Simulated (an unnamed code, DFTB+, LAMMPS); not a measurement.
How well does each level of theory give the elastic constant C11 of fcc Ni?

Reference value: 261 GPa (measured, 0 K, low-temperature values given for 0 K; zero-point effects included; as tabulated in Li et al. (2021), arXiv:2102.01972).

**Question.** What do ADP Ni.adp, GFN1-xTB as cut by DFTB+, SNAP Ni_Zuo_JPCA2020.snap, LDA, PBE give, and how far is each from the reference?

**Answer.** 
```tsv
level (code)	value (GPa)	cell (Å³/atom)	difference (%)
ADP Ni.adp (LAMMPS)	242	10.90	-7.3
GFN1-xTB as cut by DFTB+	66.8	14.02	-74
SNAP Ni_Zuo_JPCA2020.snap (LAMMPS)	283	10.92	+8.4
LDA (unnamed code)	351	10.03	+34
PBE (unnamed code)	283	10.89	+8.4
```

Leaving aside ADP Ni.adp (such potentials are often fitted to it), GFN1-xTB as cut by DFTB+ (doubt noted below), SNAP Ni_Zuo_JPCA2020.snap (such potentials are often fitted to it): Of the ranked levels PBE (+8.4 %) comes nearest. Among them LDA (+34 %) misses by most. Of the ranked levels only PBE lands within 20 %.

The reference isn't brought to a static lattice, while the calculations are for one, so the differences are not the levels' errors alone. Spin-polarised runs: LDA (parallel moments), PBE (parallel moments). GFN1-xTB as cut by DFTB+: the relaxed volume lies over a fifth from the starting cell. GFN1-xTB as cut by DFTB+: the method was fitted mainly to molecules. GFN1-xTB as cut by DFTB+: this magnet was run without spin. GFN1-xTB as cut by DFTB+: codes differ in how they cut the long-range tail of xTB's charge interaction in a crystal, so the value belongs to this code. Each level is taken at its own relaxed cell. The unnamed code's density-functional and Hartree–Fock values are scalar-relativistic unless marked +SOC, with PAW data made under PBE.

Empirical potentials (ADP Ni.adp) are fitted to chosen data: where that held the value shown, agreement is built in, and what lay outside the fit can be far off. Machine-learned potentials (SNAP Ni_Zuo_JPCA2020.snap) are trained on DFT data: a solid inside that data is no test of them.

Differences are worked out from the printed values.

The unnamed code is a quantum-chemistry and plane-wave program.
